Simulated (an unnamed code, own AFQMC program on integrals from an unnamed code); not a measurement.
**C₂H₆N (doublet): AFQMC on the coupled-cluster ladder as a free ligand, def2-TZVP**

Aim: compute C₂H₆N (doublet) with auxiliary-field quantum Monte Carlo on the same integrals as coupled cluster, and set the energies side by side.

The runs use the unnamed code, Gaussian basis, and an in-house AFQMC program on its integrals; all values are calculated; def2-TZVP, frozen cores.

Plan: PBE (unrestricted); CCSD(T) on UHF; r2SCAN (unrestricted); PBE0 (unrestricted); B3LYP (unrestricted); wB97M-V (unrestricted); B2PLYP (unrestricted); Phaseless AFQMC, CISD trial on UHF; Phaseless AFQMC, single-determinant trial on UHF.

1 further run of the same task is left out (it didn't finish).

## (1) The geometry

The geometry is a PBE0/def2-SVP stationary point (not a proven minimum).

9 atoms, charge 0, spin multiplicity 2.

Atoms are counted from 1 here; the program's logs count them from 0.

Bond lengths: C1–N2 1.425 Å, C1–H4 1.110 Å, C1–H5 1.111 Å, C1–H6 1.100 Å, N2–C3 1.425 Å, C3–H7 1.111 Å, C3–H8 1.110 Å, C3–H9 1.100 Å. Angles: N2–C1–H4 112.1°, N2–C1–H5 111.1°, N2–C1–H6 111.2°, H4–C1–H5 105.7°, H4–C1–H6 108.5°, H5–C1–H6 108.0°, C1–N2–C3 112.5°, N2–C3–H7 111.4°, N2–C3–H8 111.8°, N2–C3–H9 111.2°, H7–C3–H8 105.6°, H7–C3–H9 108.1°, H8–C3–H9 108.4°.

## (2) PBE (unrestricted)

Input file in.yaml:

```yaml
crystal:
  periodic: [false, false, false]
  atoms:
    - {symbol: C, position_ang: [-0.405422, 1.098514, -0.836372]}
    - {symbol: N, position_ang: [-0.426057, 0.303440, 0.345766]}
    - {symbol: C, position_ang: [0.736756, 0.487731, 1.148090]}
    - {symbol: H, position_ang: [0.506755, 0.920667, -1.444099]}
    - {symbol: H, position_ang: [-0.395404, 2.181707, -0.590659]}
    - {symbol: H, position_ang: [-1.287144, 0.900001, -1.463781]}
    - {symbol: H, position_ang: [0.839087, 1.543469, 1.477660]}
    - {symbol: H, position_ang: [1.666898, 0.258007, 0.586612]}
    - {symbol: H, position_ang: [0.706032, -0.149537, 2.044383]}
basis:
  gaussian: {orbitals: def2-TZVP}
magnetization: {spin_polarized: true, initial_magnetization: 1}
hamiltonian: {xc: {name: PBE}}
output: {orbitals: {seedname: orbitals}}
```

Started as:

```sh
> dft run in.yaml --threads 1 --pin off --events-out ev --progress --plain --max-ram 8192MiB --backend cpu
```

Standard output:

```text
Functional definition: PBE
  name "PBE"
  cite "Perdew, Burke & Ernzerhof, Phys. Rev. Lett. 77, 3865 (1996) doi:10.1103/PhysRevLett.77.3865"
  parent pbe
  parameter kappa = 0.804
  parameter beta = 0.06672455060314922
  exchange = pbe_x(kappa = kappa, mu = beta*pi^2/3)
  correlation = pbe_c(beta = beta)
779 factors; their error is unknown
mean field evaluation 1: about -3646.4876 eV, gradient 4.6e1 eV
mean field evaluation 2: about -3630.4164 eV, gradient 7.0e1 eV
mean field evaluation 4: about -3656.3576 eV, gradient 6.4e0 eV
mean field evaluation 8: about -3656.5171 eV, gradient 4.2e-2 eV
mean field evaluation 16: about -3656.4898 eV, gradient 1.2e-4 eV
mean field -3656.48982128 eV, -134.3735224743 hartree, gradient 7.6e-6 eV, S^2 0.753142; 0 other end points of the search recorded, 0 dependent functions left out
reference -3656.48985799 eV, -134.3735238234 hartree; 13, 12 occupied and 116, 117 virtual orbitals, 779 factors
Total energy: -3656.48985799 eV, -134.3735238234 hartree
```

Wall time 2.8 s (1 thread of AMD EPYC 7R13 (Zen 3), shared host); peak memory 0.73 GiB.

From the report: ⟨S²⟩ of the determinant 0.753 (pure doublet: 0.75).

## (3) CCSD(T) on UHF

Changes to in.yaml since step 2:

```diff
@@ -15,3 +15,2 @@
 magnetization: {spin_polarized: true, initial_magnetization: 1}
-hamiltonian: {xc: {name: PBE}}
-output: {orbitals: {seedname: orbitals}}
+correlation: {method: ccsd_t, electrons: outside_noble_gas, hamiltonian_folder: ham}
```

Started as:

```sh
> dft run in.yaml --threads 1 --pin off --events-out ev --progress --plain --max-ram 24576MiB --backend cuda --devices 0, --max-vram 18GiB
```

Standard output, cut to the lines that bear on the results:

```text
Functional definition: HF
  name "HF"
  cite "Fock, Z. Phys. 61, 126 (1930) doi:10.1007/BF01340294"
  parent pbe
[...]
893 factors; integrals over basis functions are off by at most 1.4e-3 eV
[...]
mean field -3637.57550106 eV, -133.6784340269 hartree, gradient 2.0e-6 eV, S^2 0.763581; 1 other end points of the search recorded, 0 dependent functions left out
determinant -3637.57550106 eV, -133.6784340269 hartree, with singles and doubles -3652.77908051 eV, -134.2371552661 hartree
determinant -3635.58115499 eV, -133.6051431606 hartree, with singles and doubles -3650.81648694 eV, -134.1650312827 hartree
3 core orbitals not correlated: weight in the atoms' cores, before any rotation towards them, 1.000 or more for the frozen orbitals, at most 0.000 for the correlated occupied ones
reference -3637.57550106 eV, -133.6784340269 hartree; 10, 9 occupied and 116, 117 virtual orbitals, 893 factors
second order -13.90521036 eV of doubles, -0.00000000 eV of singles
cycle   1  -15.05674299 eV  change    -1.1e0 eV  update   2.2e-2
[...]
cycle   9  -15.08817468 eV  change    5.8e-6 eV  update   5.6e-6
perturbative correction -0.54202668 eV, -0.0199191131 hartree
Total energy: -3653.20570243 eV, -134.2528333324 hartree
```

Run time: 8 s. Hardware: 1 × NVIDIA H100 80GB HBM3 with 1 thread of AMD EPYC 7R13 (Zen 3), shared host; peak host memory 0.84 GiB.

From the report: ⟨S²⟩ of the determinant 0.764 (pure doublet: 0.75); correlation -15.6302 eV; T1 0.014; largest double amplitude 0.02.

This run also writes the integrals to the folder ham.

## (4) r2SCAN (unrestricted)

Changes to in.yaml since step 3:

```diff
@@ -15,2 +15,2 @@
 magnetization: {spin_polarized: true, initial_magnetization: 1}
-correlation: {method: ccsd_t, electrons: outside_noble_gas, hamiltonian_folder: ham}
+hamiltonian: {xc: {name: r2SCAN}}
```

Started as:

```sh
> dft run in.yaml --threads 1 --pin off --events-out ev --progress --plain --max-ram 8192MiB --backend cpu
```

Standard output:

```text
Functional definition: r2SCAN
  name "r2SCAN"
  cite "Furness, Kaplan, Ning, Perdew & Sun, J. Phys. Chem. Lett. 11, 8208 (2020) doi:10.1021/acs.jpclett.0c02405"
  cite "Furness, Kaplan, Ning, Perdew & Sun, J. Phys. Chem. Lett. 11, 9248 (2020) doi:10.1021/acs.jpclett.0c03077"
  parent r2scan
  parameter k0 = 0.174
  parameter k1 = 0.065
  parameter a1 = 4.9479
  exchange = r2scan_x(k0 = k0, k1 = k1, a1 = a1)
  correlation = r2scan_c
779 factors; their error is unknown
mean field evaluation 1: about -3651.1277 eV, gradient 4.1e1 eV
mean field evaluation 2: about -3645.2976 eV, gradient 5.2e1 eV
mean field evaluation 4: about -3659.1945 eV, gradient 3.8e0 eV
mean field evaluation 8: about -3659.2592 eV, gradient 4.1e-2 eV
mean field evaluation 16: about -3659.2311 eV, gradient 1.2e-4 eV
mean field -3659.23111774 eV, -134.4742632610 hartree, gradient 7.4e-5 eV, S^2 0.756568; 0 other end points of the search recorded, 0 dependent functions left out
reference -3659.23112953 eV, -134.4742636944 hartree; 13, 12 occupied and 116, 117 virtual orbitals, 779 factors
Total energy: -3659.23112953 eV, -134.4742636944 hartree
```

Run time: 5.5 s. Hardware: 1 thread of AMD EPYC 7R13 (Zen 3), shared host; peak memory 0.73 GiB.

From the report: ⟨S²⟩ of the determinant 0.757 (pure doublet: 0.75).

## (5) PBE0 (unrestricted)

Changes to in.yaml since step 4:

```diff
@@ -15,2 +15,3 @@
 magnetization: {spin_polarized: true, initial_magnetization: 1}
-hamiltonian: {xc: {name: r2SCAN}}
+hamiltonian: {xc: {name: PBE0}}
+output: {orbitals: {seedname: orbitals}}
```

Launched as before.

Standard output:

```text
Functional definition: PBE0
  name "PBE0"
  cite "Adamo & Barone, J. Chem. Phys. 110, 6158 (1999) doi:10.1063/1.478522"
  cite "Perdew, Burke & Ernzerhof, Phys. Rev. Lett. 77, 3865 (1996) doi:10.1103/PhysRevLett.77.3865"
  parent pbe
  parameter a = 0.25
  parameter kappa = 0.804
  parameter beta = 0.06672455060314922
  exchange = (1 - a)*pbe_x(kappa = kappa, mu = beta*pi^2/3) + a*exact_x
  correlation = pbe_c(beta = beta)
779 factors; their error is unknown
mean field evaluation 1: about -3651.0026 eV, gradient 3.5e1 eV
mean field evaluation 2: about -3649.3977 eV, gradient 3.9e1 eV
mean field evaluation 4: about -3656.9697 eV, gradient 2.3e0 eV
mean field evaluation 8: about -3656.9836 eV, gradient 4.1e-2 eV
mean field evaluation 16: about -3656.9836 eV, gradient 4.1e-5 eV
mean field -3656.98358618 eV, -134.3916679994 hartree, gradient 1.2e-5 eV, S^2 0.754975; 0 other end points of the search recorded, 0 dependent functions left out
reference -3656.98361274 eV, -134.3916689755 hartree; 13, 12 occupied and 116, 117 virtual orbitals, 779 factors
Total energy: -3656.98361274 eV, -134.3916689755 hartree
```

Wall time 3.2 s (1 thread of AMD EPYC 7R13 (Zen 3), shared host); peak memory 1.1 GiB.

From the report: ⟨S²⟩ of the determinant 0.755 (pure doublet: 0.75).

## (6) B3LYP (unrestricted)

Changes to in.yaml since step 5:

```diff
@@ -15,3 +15,2 @@
 magnetization: {spin_polarized: true, initial_magnetization: 1}
-hamiltonian: {xc: {name: PBE0}}
-output: {orbitals: {seedname: orbitals}}
+hamiltonian: {xc: {name: B3LYP}}
```

The command is unchanged.

Standard output, cut to the lines that bear on the results:

```text
Functional definition: B3LYP
  name "B3LYP"
  cite "Stephens, Devlin, Chabalowski & Frisch, J. Phys. Chem. 98, 11623 (1994) doi:10.1021/j100096a001"
  cite "Becke, Phys. Rev. A 38, 3098 (1988) doi:10.1103/PhysRevA.38.3098"
  cite "Lee, Yang & Parr, Phys. Rev. B 37, 785 (1988) doi:10.1103/PhysRevB.37.785"
  cite "Vosko, Wilk & Nusair, Can. J. Phys. 58, 1200 (1980) doi:10.1139/p80-159"
[...]
779 factors; their error is unknown
[...]
mean field -3661.67003932 eV, -134.5638919758 hartree, gradient 1.7e-5 eV, S^2 0.754256; 0 other end points of the search recorded, 0 dependent functions left out
reference -3661.67027603 eV, -134.5639006748 hartree; 13, 12 occupied and 116, 117 virtual orbitals, 779 factors
Total energy: -3661.67027603 eV, -134.5639006748 hartree
```

Wall time 3.1 s (1 thread of AMD EPYC 7R13 (Zen 3), shared host); peak memory 1.7 GiB.

From the report: ⟨S²⟩ of the determinant 0.754 (pure doublet: 0.75).

## (7) wB97M-V (unrestricted)

Changes to in.yaml since step 6:

```diff
@@ -15,2 +15,3 @@
 magnetization: {spin_polarized: true, initial_magnetization: 1}
-hamiltonian: {xc: {name: B3LYP}}
+hamiltonian: {xc: {name: wB97M-V}}
+output: {orbitals: {seedname: orbitals}}
```

Same command.

Standard output, cut to the lines that bear on the results:

```text
Functional definition: wB97M-V
  name "wB97M-V"
  cite "Mardirossian & Head-Gordon, J. Chem. Phys. 144, 214110 (2016) doi:10.1063/1.4952647"
  cite "Becke, J. Chem. Phys. 107, 8554 (1997) doi:10.1063/1.475007"
  cite "Vydrov & Van Voorhis, J. Chem. Phys. 133, 244103 (2010) doi:10.1063/1.3521275"
  # Of w^i u^j: cxij and so on, Table III.
[...]
  gx(w, u) = 1 - cx + cx01*u + cx10*w
  gss(w, u) = css00 + css04*u^4 + css10*w + css20*w^2 + css43*w^4*u^3
  gos(w, u) = cos00 + cos10*w + (cos20 + cos21*u)*w^2 + (cos60 + cos61*u)*w^6
[...]
      + integral(e_c_pw_mod_opposite_spin*gos(b97_w_opposite, b97_u_opposite)) + vv10(b, c)
779 factors; their error is unknown
234 factors; integrals over basis functions are off by at most 1.0e-5 eV
[...]
mean field -3659.32044516 eV, -134.4775459831 hartree, gradient 5.7e-5 eV, S^2 0.753927; 0 other end points of the search recorded, 0 dependent functions left out
reference -3659.32048689 eV, -134.4775475166 hartree; 13, 12 occupied and 116, 117 virtual orbitals, 779 factors
Total energy: -3659.32048689 eV, -134.4775475166 hartree
```

Wall time 12 s (1 thread of AMD EPYC 7R13 (Zen 3), shared host); peak memory 1.7 GiB.

From the report: ⟨S²⟩ of the determinant 0.754 (pure doublet: 0.75).

## (8) B2PLYP (unrestricted)

Changes to in.yaml since step 7:

```diff
@@ -15,3 +15,3 @@
 magnetization: {spin_polarized: true, initial_magnetization: 1}
-hamiltonian: {xc: {name: wB97M-V}}
-output: {orbitals: {seedname: orbitals}}
+hamiltonian: {xc: {name: B2PLYP}}
+correlation: {electrons: outside_noble_gas}
```

Launched as before.

Standard output, cut to the lines that bear on the results:

```text
Functional definition: B2PLYP
  name "B2PLYP"
  cite "Grimme, J. Chem. Phys. 124, 034108 (2006) doi:10.1063/1.2148954"
  cite "Becke, Phys. Rev. A 38, 3098 (1988) doi:10.1103/PhysRevA.38.3098"
  cite "Lee, Yang & Parr, Phys. Rev. B 37, 785 (1988) doi:10.1103/PhysRevB.37.785"
[...]
893 factors; integrals over basis functions are off by at most 1.4e-3 eV
[...]
mean field -3653.33943817 eV, -134.2577480302 hartree, gradient 2.8e-6 eV, S^2 0.757416; 0 other end points of the search recorded, 0 dependent functions left out
3 core orbitals not correlated: weight in the atoms' cores, before any rotation towards them, 1.000 or more for the frozen orbitals, at most 0.000 for the correlated occupied ones
reference -3653.33958546 eV, -134.2577534431 hartree; 10, 9 occupied and 116, 117 virtual orbitals, 893 factors
second order -16.92889317 eV of doubles, -0.00000000 eV of singles
Total energy: -3657.91038661 eV, -134.4257272873 hartree
```

It took 5.5 s on 1 thread of AMD EPYC 7R13 (Zen 3), shared host; peak memory 1.8 GiB.

From the report: ⟨S²⟩ of the determinant 0.757 (pure doublet: 0.75).

## (9) Phaseless AFQMC, CISD trial on UHF

It reads the integrals that the CCSD(T) run on this determinant wrote.

Started as:

```sh
> afqmc ham --method phaseless --trial cisd --walkers 700 --populations 10 --least-time 60 --time-step 0.005 --steps-per-block 50 --equilibration-blocks 28 --max-blocks 4000 --target-error 0.00016 --factor-cut 1e-05 --start spin_pure --seed 664 --release-times 0.24,0.5,1 --release-step 0.02 --release-every 4 --taylor-order 6
```

Standard output:

```text
orbitals 126  electrons 10 9  factors 893 of 893
reference energy -133.67843403 Eh
CCSD correlation -0.55448041 Eh in 13 cycles, weight of the determinant in the CISD state 0.8342
energy of the start -134.231926 Eh
 block  time / (1/Eh)  mean weight  energy / Eh
     1     0.250  0.9996  -134.220895
     2     0.500  0.9998  -134.231052
     3     0.750  0.9982  -134.238527
     4     1.000  0.9996  -134.244974
     5     1.250  1.0000  -134.247480
     6     1.500  1.0007  -134.248074
     7     1.750  1.0005  -134.251292
     8     2.000  0.9989  -134.252589
     9     2.250  1.0004  -134.254880
    10     2.500  0.9998  -134.251143
    11     2.750  0.9988  -134.253260
    21     5.250  0.9996  -134.254673
    31     7.750  0.9995  -134.255442
    41    10.250  0.9998  -134.254361
    51    12.750  0.9999  -134.253565
    61    15.250  1.0004  -134.255612
    71    17.750  1.0006  -134.257453
    81    20.250  1.0007  -134.252808
    91    22.750  1.0004  -134.252818
   101    25.250  0.9988  -134.258232
   111    27.750  0.9986  -134.256433
   121    30.250  0.9995  -134.250945
   131    32.750  0.9997  -134.255209
   141    35.250  1.0017  -134.252980
   151    37.750  0.9986  -134.249641
   161    40.250  0.9995  -134.255344
   171    42.750  0.9984  -134.254980
   181    45.250  1.0009  -134.258119
   191    47.750  1.0003  -134.252778
   201    50.250  1.0004  -134.254423
   211    52.750  1.0010  -134.250686
   221    55.250  1.0004  -134.255661
   231    57.750  1.0001  -134.253366
   241    60.250  1.0001  -134.252915
   251    62.750  1.0004  -134.255379
   261    65.250  0.9996  -134.255073
   271    67.750  1.0008  -134.253464
   281    70.250  1.0000  -134.252217
   291    72.750  1.0003  -134.248470
   301    75.250  0.9996  -134.257482
   311    77.750  0.9995  -134.253251
   321    80.250  0.9995  -134.251912
   331    82.750  1.0016  -134.256194
   341    85.250  0.9995  -134.253359
   351    87.750  0.9983  -134.252162
   361    90.250  0.9994  -134.255237
   371    92.750  0.9994  -134.253856
   381    95.250  0.9992  -134.257930
   391    97.750  0.9992  -134.253524
   401   100.250  0.9996  -134.253648
   411   102.750  0.9985  -134.253509
error from the spread of 10 populations
released: time / (1/Eh)  energy / Eh  error  mean overlap
  0.24  -134.254571  0.000253  0.9950
  0.50  -134.254721  0.000183  0.9890
  1.00  -134.255039  0.000294  0.9786
energy -134.254187 +/- 0.000178 Eh
```

Energy -3653.2425 ± 0.0049 eV. Caveats: constraint bias not in the error.

## (10) Phaseless AFQMC, single-determinant trial on UHF

It reads the integrals that the CCSD(T) run on this determinant wrote.

Started as:

```sh
> afqmc ham --method phaseless --trial hf --walkers 700 --populations 10 --least-time 40 --time-step 0.005 --steps-per-block 20 --equilibration-blocks 112 --max-blocks 4000 --target-error 0.00078 --factor-cut 1e-05 --start spin_pure --seed 4522 --taylor-order 6
```

Standard output:

```text
orbitals 126  electrons 10 9  factors 893 of 893
reference energy -133.67843403 Eh
CCSD correlation -0.55448041 Eh in 13 cycles, weight of the determinant in the CISD state 0.8342
energy of the start -133.678832 Eh
 block  time / (1/Eh)  mean weight  energy / Eh
     1     0.100  1.0032  -133.849674
     2     0.200  1.0041  -133.955107
     3     0.300  1.0052  -134.026371
     4     0.400  1.0037  -134.081650
     5     0.500  1.0038  -134.127194
     6     0.600  1.0031  -134.141348
     7     0.700  1.0014  -134.163434
     8     0.800  1.0020  -134.177857
     9     0.900  1.0015  -134.199768
    10     1.000  1.0017  -134.220038
    27     2.700  1.0006  -134.280017
    53     5.300  0.9999  -134.245609
    79     7.900  1.0001  -134.290930
   105    10.500  0.9995  -134.256374
   131    13.100  0.9998  -134.260231
   157    15.700  0.9993  -134.256330
   183    18.300  0.9997  -134.255481
   209    20.900  1.0000  -134.249888
   235    23.500  1.0002  -134.266261
   261    26.100  0.9993  -134.247544
   287    28.700  1.0012  -134.238612
   313    31.300  0.9990  -134.249781
   339    33.900  0.9992  -134.265670
   365    36.500  0.9981  -134.244871
   391    39.100  1.0010  -134.283988
   417    41.700  0.9993  -134.246407
   443    44.300  1.0004  -134.246003
   469    46.900  0.9996  -134.258102
   495    49.500  0.9995  -134.254969
   521    52.100  1.0003  -134.250720
   547    54.700  0.9988  -134.252540
   573    57.300  0.9985  -134.256128
   599    59.900  1.0015  -134.255410
   625    62.500  0.9994  -134.269244
   651    65.100  1.0004  -134.262876
   677    67.700  1.0018  -134.262126
   703    70.300  1.0008  -134.264855
   729    72.900  1.0014  -134.278186
   755    75.500  1.0017  -134.256057
   781    78.100  0.9991  -134.256439
   807    80.700  0.9999  -134.252691
   833    83.300  1.0014  -134.257074
   859    85.900  0.9998  -134.246501
   885    88.500  1.0009  -134.245835
   911    91.100  0.9991  -134.243306
   937    93.700  1.0004  -134.269537
   963    96.300  0.9993  -134.258193
   989    98.900  1.0017  -134.239852
  1015   101.500  0.9996  -134.266735
  1041   104.100  1.0003  -134.247882
error from the spread of 10 populations
energy -134.256421 +/- 0.000749 Eh
```

Hardware: 1 × NVIDIA H100 80GB HBM3 with 2 threads of AMD EPYC 7R13 (Zen 3), shared host.

Energy -3653.3033 ± 0.0204 eV. Caveats: constraint bias not in the error.

## (11) AFQMC on the ladder

On the UHF determinant, counted from CCSD(T) (a yardstick, not exact):

| level | energy (eV) | from CCSD(T) (kJ/mol) | statistical error (kJ/mol) |
| --- | --- | --- | --- |
| HF | -3637.5755 | +1508.1 |  |
| MP2 | -3651.4807 | +166.4 |  |
| CCSD | -3652.6637 | +52.3 |  |
| CCSD(T) | -3653.2057 | 0.0 |  |
| Phaseless AFQMC, CISD trial, step 0.005, 700 walkers | -3653.2425 | -3.6 | 0.5 |
| Phaseless AFQMC, single-determinant trial, step 0.005, 700 walkers | -3653.3033 | -9.4 | 2.0 |

The functionals' totals stand on their own zeros and serve differences with other points: PBE -3656.490 eV; r2SCAN -3659.231 eV; PBE0 -3656.984 eV; B3LYP -3661.670 eV; wB97M-V -3659.320 eV; B2PLYP -3657.910 eV.

## (12) Summary of results

| quantity | value |
| --- | --- |
| Phaseless AFQMC, CISD trial on UHF from CCSD(T) | -3.6 ± 0.5 kJ/mol |
| Phaseless AFQMC, single-determinant trial on UHF from CCSD(T) | -9.4 ± 2.0 kJ/mol |

In words: On UHF the phaseless walk with the CISD trial lies -3.6 kJ/mol from CCSD(T), 8 times its error bar. Error bars are statistical and leave out the constraint, the time step and what remains of the start.
